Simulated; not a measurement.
**H2ClO (doublet): correlated methods under varied settings at distance Cl1–H2 along a hydrogen transfer = 1.279 Å**

Aim: run H2ClO (doublet) at one geometry under a spread of methods and options, and see what each costs and gives.

The runs use an electronic-structure code, Gaussian basis; the settings change from run to run.

19 further runs of the same task are left out: 9 for a known fault of the program, 1 for a mislabelled method, 7 that didn't finish, 2 set aside as unsound or not needed.

### 1 The system

The geometry derives from fragments relaxed apart (PBE0/def2-TZVP) and kept rigid, so it is no stationary point. A hydrogen atom is moved between rigid fragments.

4 atoms, charge 0, spin multiplicity 2.

Atoms are counted from 1 here; the program's logs count them from 0.

Bond lengths: Cl1–H2 1.279 Å, O3–H4 0.973 Å.

Geometry (Å):

```
Cl   -1.81967    0.23499    0.00000
H    -0.54087    0.23499    0.00000
O     1.05434    0.23499    0.00000
H     1.30619   -0.70496    0.00000
```

### 2 NEVPT2(5,3)/6-31G

File in.yaml:

```yaml
crystal:
  periodic: [false, false, false]
  atoms:
    - {symbol: Cl, position_ang: [-1.819665, 0.234988, 0.000000]}
    - {symbol: H, position_ang: [-0.540865, 0.234988, 0.000000]}
    - {symbol: O, position_ang: [1.054335, 0.234988, 0.000000]}
    - {symbol: H, position_ang: [1.306194, -0.704963, 0.000000]}
basis:
  gaussian: {orbitals: 6-31G, point_charges: [{charge: 0.50, position_ang: [4.718, -0.820, -0.323]}]}
magnetization: {spin_polarized: false, initial_magnetization: 1}
correlation: {method: sc_nevpt2, electrons: valence, active_space: {window: {electrons: 5, orbitals: 3}}}
accuracy: high
```

Run with:

```
$ dft run in.yaml --threads 1 --pin off --events-out ev --progress --plain --max-ram 2393MiB
```

What it wrote:

```text
Functional definition: HF
  name "HF"
  cite "Fock, Z. Phys. 61, 126 (1930) doi:10.1007/BF01340294"
  parent pbe
  exchange = exact_x
  correlation = 0
488 factors; integrals over basis functions are off by at most 4.2e-9 eV
mean field evaluation 1: about -14560.8996 eV, gradient 4.3e1 eV
mean field evaluation 2: about -14560.9171 eV, gradient 4.3e1 eV
mean field evaluation 4: about -14566.9905 eV, gradient 2.4e1 eV
mean field evaluation 8: about -14568.6574 eV, gradient 5.6e-1 eV
mean field evaluation 16: about -14568.6585 eV, gradient 1.2e-6 eV
mean field evaluation 32: about -14568.6562 eV, gradient 6.6e-1 eV
mean field evaluation 64: about -14564.1486 eV, gradient 1.0e1 eV
mean field -14568.65849925 eV, -535.3883248561 hartree, gradient 2.2e-8 eV, S^2 0.750000; 6 other end points of the search recorded, 0 dependent functions left out
reference -14568.65849925 eV, -535.3883248561 hartree; 14, 13 occupied and 12, 13 virtual orbitals, 488 factors
state -14568.65849925 eV, -535.3883248561 hartree
state -14568.65849925 eV, -535.3883248561 hartree; corrected -14572.37196745 eV, -535.5247922952 hartree
WARN: 2 active orbitals are nearly empty or full. The corrections depend on them more than the energy does, and are more stable in an active space without them
Total energy: -14572.37196745 eV, -535.5247922952 hartree
```

Wall time 0.54 s (1 thread of Arm Neoverse V2, shared host).

From the report: 3 determinants; active occupations 2.00, 2.00, 1.00. The report marks this result as in doubt.

### 3 CCSDT(Q)/B on UHF/STO-3G

File in.yaml:

```yaml
crystal:
  periodic: [false, false, false]
  atoms:
    - {symbol: Cl, position_ang: [-1.819665, 0.234988, 0.000000]}
    - {symbol: H, position_ang: [-0.540865, 0.234988, 0.000000]}
    - {symbol: O, position_ang: [1.054335, 0.234988, 0.000000]}
    - {symbol: H, position_ang: [1.306194, -0.704963, 0.000000]}
basis:
  gaussian: {orbitals: STO-3G, point_charges: [{charge: 1.00, position_ang: [4.867, 0.115, -0.715]}]}
magnetization: {spin_polarized: true, initial_magnetization: 1}
correlation: {method: ccsdt_q_b, electrons: valence, diis_vectors: 4}
scf: {lower_state_search: light}
```

Same command.

What it wrote:

```text
Functional definition: HF
  name "HF"
  cite "Fock, Z. Phys. 61, 126 (1930) doi:10.1007/BF01340294"
  parent pbe
  exchange = exact_x
  correlation = 0
246 factors; integrals over basis functions are off by at most 4.8e-8 eV
mean field evaluation 1: about -14407.5589 eV, gradient 8.4e0 eV
mean field evaluation 2: about -14407.5958 eV, gradient 8.5e0 eV
mean field evaluation 4: about -14408.3911 eV, gradient 3.7e-1 eV
mean field evaluation 8: about -14408.3917 eV, gradient 7.5e-6 eV
mean field evaluation 16: about -14408.3353 eV, gradient 5.8e-2 eV
mean field evaluation 32: about -14408.3801 eV, gradient 9.7e-1 eV
mean field -14408.39172688 eV, -529.4986296041 hartree, gradient 1.3e-6 eV, S^2 0.753951; 5 other end points of the search recorded, 0 dependent functions left out
determinant -14408.39172688 eV, -529.4986296041 hartree, with singles and doubles -14409.57732227 eV, -529.5421994311 hartree
determinant -14408.07571826 eV, -529.4870165015 hartree, with singles and doubles -14409.31555597 eV, -529.5325796972 hartree
determinant -14408.39172688 eV, -529.4986296041 hartree, with singles and doubles -14409.57730590 eV, -529.5421988297 hartree
determinant -14408.07571826 eV, -529.4870165015 hartree, with singles and doubles -14409.31549148 eV, -529.5325773271 hartree
6 core orbitals not correlated: weight in the atoms' cores, before any rotation towards them, 1.000 or more for the frozen orbitals, at most 0.000 for the correlated occupied ones
reference -14408.39172688 eV, -529.4986296041 hartree; 8, 7 occupied and 2, 3 virtual orbitals, 246 factors
second order -0.82094605 eV of doubles, -0.00000000 eV of singles
cycle   1  -1.05010125 eV  change   -2.3e-1 eV  update   3.7e-2
cycle   2  -1.17976266 eV  change   -1.3e-1 eV  update   1.5e-2
cycle   3  -1.18658838 eV  change   -6.8e-3 eV  update   3.9e-3
cycle   4  -1.18906293 eV  change   -2.5e-3 eV  update   2.3e-3
cycle   5  -1.19019205 eV  change   -1.1e-3 eV  update   8.8e-4
cycle   6  -1.19020216 eV  change   -1.0e-5 eV  update   3.0e-4
cycle   7  -1.19022268 eV  change   -2.1e-5 eV  update   1.5e-4
cycle   8  -1.19020579 eV  change    1.7e-5 eV  update   1.2e-4
cycle   9  -1.19022328 eV  change   -1.7e-5 eV  update   1.0e-4
cycle  10  -1.19022298 eV  change    3.0e-7 eV  update   9.9e-5
cycle  11  -1.19022728 eV  change   -4.3e-6 eV  update   9.6e-5
cycle  12  -1.19022160 eV  change    5.7e-6 eV  update   9.5e-5
cycle  13  -1.19021557 eV  change    6.0e-6 eV  update   1.4e-4
cycle  14  -1.19022165 eV  change   -6.1e-6 eV  update   4.5e-4
cycle  15  -1.19023339 eV  change   -1.2e-5 eV  update   7.3e-4
cycle  16  -1.19023830 eV  change   -4.9e-6 eV  update   4.6e-4
cycle  17  -1.19024055 eV  change   -2.3e-6 eV  update   8.2e-5
cycle  18  -1.19024079 eV  change   -2.4e-7 eV  update   2.7e-5
cycle  19  -1.19024011 eV  change    6.9e-7 eV  update   1.8e-5
cycle  20  -1.19023923 eV  change    8.8e-7 eV  update   1.3e-5
cycle  21  -1.19023879 eV  change    4.4e-7 eV  update   1.0e-5
cycle  22  -1.19023865 eV  change    1.4e-7 eV  update   1.1e-5
cycle  23  -1.19023869 eV  change   -4.1e-8 eV  update   1.2e-5
cycle  24  -1.19023884 eV  change   -1.6e-7 eV  update   8.1e-6
cycle  25  -1.19023913 eV  change   -2.8e-7 eV  update   3.0e-6
cycle  26  -1.19023960 eV  change   -4.7e-7 eV  update   4.3e-6
cycle  27  -1.19023984 eV  change   -2.4e-7 eV  update   7.3e-6
cycle  28  -1.19023957 eV  change    2.7e-7 eV  update   8.7e-6
cycle  29  -1.19023928 eV  change    2.9e-7 eV  update   1.3e-5
cycle  30  -1.19023910 eV  change    1.8e-7 eV  update   1.2e-5
cycle  31  -1.19023902 eV  change    8.3e-8 eV  update   2.3e-6
cycle  32  -1.19023898 eV  change    3.6e-8 eV  update   1.3e-6
perturbative correction -0.00007169 eV, -0.0000026347 hartree
Total energy: -14409.58203755 eV, -529.5423727145 hartree
```

Wall time 0.72 s (1 thread of Arm Neoverse V2, shared host).

From the report: ⟨S²⟩ of the determinant 0.754 (pure doublet: 0.75); correlation -1.1903 eV; T1 0.005; largest double amplitude 0.06.

### 4 CASCI(5,3)/STO-3G

File in.yaml:

```yaml
crystal:
  periodic: [false, false, false]
  atoms:
    - {symbol: Cl, position_ang: [-1.819665, 0.234988, 0.000000]}
    - {symbol: H, position_ang: [-0.540865, 0.234988, 0.000000]}
    - {symbol: O, position_ang: [1.054335, 0.234988, 0.000000]}
    - {symbol: H, position_ang: [1.306194, -0.704963, 0.000000]}
basis:
  gaussian: {orbitals: STO-3G}
magnetization: {spin_polarized: false, initial_magnetization: 1}
correlation: {active_space: {window: {electrons: 5, orbitals: 3}, fixed_orbitals: true}}
```

Launched as before.

What it wrote:

```text
Functional definition: HF
  name "HF"
  cite "Fock, Z. Phys. 61, 126 (1930) doi:10.1007/BF01340294"
  parent pbe
  exchange = exact_x
  correlation = 0
183 factors; integrals over basis functions are off by at most 3.8e-5 eV
mean field evaluation 1: about -14407.8928 eV, gradient 1.1e1 eV
mean field evaluation 2: about -14407.9283 eV, gradient 1.2e1 eV
mean field evaluation 4: about -14408.6305 eV, gradient 1.4e0 eV
mean field evaluation 8: about -14408.6671 eV, gradient 4.3e-6 eV
mean field evaluation 16: about -14408.3192 eV, gradient 2.1e-2 eV
mean field evaluation 32: about -14408.6666 eV, gradient 1.1e-1 eV
mean field -14408.66706482 eV, -529.5087480867 hartree, gradient 1.4e-6 eV, S^2 0.750000; 6 other end points of the search recorded, 0 dependent functions left out
reference -14408.66706482 eV, -529.5087480867 hartree; 14, 13 occupied and 2, 3 virtual orbitals, 183 factors
state -14408.66706482 eV, -529.5087480867 hartree
Total energy: -14408.66706482 eV, -529.5087480867 hartree
```

Run time: 0.12 s. Hardware: 1 thread of Arm Neoverse V2, shared host.

From the report: 2 determinants; active occupations 2.00, 2.00, 1.00. With so small a space the active step adds no correlation: the energy is the mean field's.

### 5 CCSD on UHF/cc-pVDZ

File in.yaml:

```yaml
crystal:
  periodic: [false, false, false]
  atoms:
    - {symbol: Cl, position_ang: [-1.819665, 0.234988, 0.000000]}
    - {symbol: H, position_ang: [-0.540865, 0.234988, 0.000000]}
    - {symbol: O, position_ang: [1.054335, 0.234988, 0.000000]}
    - {symbol: H, position_ang: [1.306194, -0.704963, 0.000000]}
basis:
  gaussian: {orbitals: cc-pVDZ}
magnetization: {spin_polarized: true, initial_magnetization: 1}
correlation: {method: ccsd, electrons: outside_noble_gas}
accuracy: high
output: {forces: true}
```

Same command.

What it wrote:

```text
Functional definition: HF
  name "HF"
  cite "Fock, Z. Phys. 61, 126 (1930) doi:10.1007/BF01340294"
  parent pbe
  exchange = exact_x
  correlation = 0
827 factors; integrals over basis functions are off by at most 4.1e-9 eV
mean field evaluation 1: about -14565.2463 eV, gradient 2.4e1 eV
mean field evaluation 2: about -14565.2637 eV, gradient 2.4e1 eV
mean field evaluation 4: about -14569.9990 eV, gradient 9.0e0 eV
mean field evaluation 8: about -14571.1611 eV, gradient 4.3e-1 eV
mean field evaluation 16: about -14571.1634 eV, gradient 1.4e-8 eV
mean field evaluation 32: about -14570.9872 eV, gradient 1.6e-6 eV
mean field evaluation 64: about -14570.9847 eV, gradient 4.8e-1 eV
mean field evaluation 96: about -14570.9872 eV, gradient 4.8e-2 eV
mean field evaluation 128: about -14571.1631 eV, gradient 1.2e-1 eV
mean field evaluation 160: about -14566.4690 eV, gradient 2.8e-3 eV
mean field -14571.16336340 eV, -535.4803769156 hartree, gradient 8.1e-8 eV, S^2 0.755505; 7 other end points of the search recorded, 0 dependent functions left out
determinant -14571.16336340 eV, -535.4803769156 hartree, with singles and doubles -14580.15581988 eV, -535.8108435959 hartree
determinant -14570.98724504 eV, -535.4739046854 hartree, with singles and doubles -14580.02394739 eV, -535.8059973713 hartree
determinant -14571.16336340 eV, -535.4803769156 hartree, with singles and doubles -14580.15644312 eV, -535.8108664996 hartree
determinant -14570.98724504 eV, -535.4739046854 hartree, with singles and doubles -14580.02457780 eV, -535.8060205387 hartree
6 core orbitals not correlated: weight in the atoms' cores, before any rotation towards them, 1.000 or more for the frozen orbitals, at most 0.000 for the correlated occupied ones
reference -14571.16336340 eV, -535.4803769156 hartree; 8, 7 occupied and 28, 29 virtual orbitals, 827 factors
second order -8.19540275 eV of doubles, -0.00000000 eV of singles
cycle   1  -8.99307669 eV  change    3.0e-6 eV  update   2.0e-6
cycle   2  -8.99307496 eV  change    1.7e-6 eV  update   1.0e-6
cycle   3  -8.99307379 eV  change    1.2e-6 eV  update   7.1e-7
cycle   4  -8.99307428 eV  change   -4.8e-7 eV  update   2.8e-7
cycle   5  -8.99307433 eV  change   -5.4e-8 eV  update   1.8e-7
cycle   6  -8.99307421 eV  change    1.2e-7 eV  update   7.9e-8
cycle   7  -8.99307422 eV  change   -3.3e-9 eV  update   4.8e-8
cycle   8  -8.99307423 eV  change   -9.0e-9 eV  update   2.7e-8
cycle   9  -8.99307425 eV  change   -2.1e-8 eV  update   1.8e-8
cycle  10  -8.99307425 eV  change   -5.4e-9 eV  update   1.1e-8
cycle  11  -8.99307399 eV  change    2.6e-7 eV  update   5.7e-8
cycle  12  -8.99307398 eV  change    1.6e-8 eV  update   1.5e-8
cycle  13  -8.99307398 eV  change  -5.1e-11 eV  update   4.4e-9
cycle  14  -8.99307398 eV  change  -6.8e-10 eV  update   1.8e-9
the calculation of the forces begins
mean field evaluation 192: about -14571.1634 eV, gradient 8.1e-8 eV
Total energy: -14580.15643738 eV, -535.8108662886 hartree
Atom 0 at    -1.819665     0.234988     0.000000 Å, force    -1.462127    -0.048599     0.000000 eV/Å
Atom 1 at    -0.540865     0.234988     0.000000 Å, force     0.399481     0.133198    -0.000000 eV/Å
Atom 2 at     1.054335     0.234988     0.000000 Å, force     0.875963     0.323045     0.000000 eV/Å
Atom 3 at     1.306194    -0.704963     0.000000 Å, force     0.186683    -0.407644    -0.000000 eV/Å
Dipole moment:     0.651944    -0.350875    -0.000000 e Å
```

Wall time 10 s (1 thread of Arm Neoverse V2, shared host).

From the report: ⟨S²⟩ of the determinant 0.756 (pure doublet: 0.75); correlation -8.9931 eV; T1 0.008; largest double amplitude 0.04.

### 6 All runs side by side

Where basis and cores are those of an earlier UCCSDT(Q)/cc-pVDZ run (-14580.3143 eV), and the state is the same kind, the miss against it is given. † marks a result that the program doubts.

```tsv
level	correlated	functions	energy (eV)	from UCCSDT(Q) (meV)	time
NEVPT2(5,3)/6-31G (beside a point charge) †	valence	26	-14572.3720		0.54 s
CCSDT(Q)/B on UHF/STO-3G (beside a point charge)	valence	16	-14409.5820		0.72 s
CASCI(5,3)/STO-3G		16	-14408.6671		0.12 s
CCSD on UHF/cc-pVDZ	outside noble gas	42	-14580.1564	157.9	10 s
```

### 7 Outcome

| quantity | value |
| --- | --- |
| runs | 4 |
| quickest | CASCI(5,3)/STO-3G, 0.12 s |
| slowest | CCSD on UHF/cc-pVDZ, 10 s |

**Reading.** Total energies in different bases, with other cores or another treatment of relativity can't be set against each other. CCSD on UHF/cc-pVDZ took 84 times as long as CASCI(5,3)/STO-3G; the jobs differ in more than the method.
